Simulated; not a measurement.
Diamond-structure Ge

The numbers are results of PBEsol-D3(BJ) (plane waves, PAW), not measurements.

Settings: plane-wave cutoff 520 eV, 10×10×10 k mesh, Fermi–Dirac smearing 0.01 eV, scalar-relativistic PAW data made under PBE.

Cell (relaxed at this level):

```
Ge
1.0
    0.00000     2.81221     2.81221
    2.81221     0.00000     2.81221
    2.81221     2.81221     0.00000
Ge
2
Direct
  0.00000   0.00000   0.00000
  0.25000   0.25000   0.25000
```

For diamond-structure Ge, the bulk modulus comes out as 71.4 GPa, the band gap is 0.14 eV (direct) and the width of the whole s-p valence band comes out as 12.93 eV. The pressure derivative B′ of the bulk modulus comes out as 5.3.

Measured, for comparison: band gap 0.79 eV (indirect, from Γ to L, unlike the computed direct gap at Γ; measured zero-point renormalisation of 52 meV added back here; inputs from Miglio et al. (2020), arXiv:2011.12765); bulk modulus 77.3 GPa (low-temperature value with the zero-point effect removed, our sources range from 77.3 to 79.4; as tabulated in Tanner et al. (2021), arXiv:2110.11888). Computed (rounded) less measured: bulk modulus -8 % (-8 % to -10 % over the range).

Spin–orbit coupling is not included.

Computed values are for the static lattice.
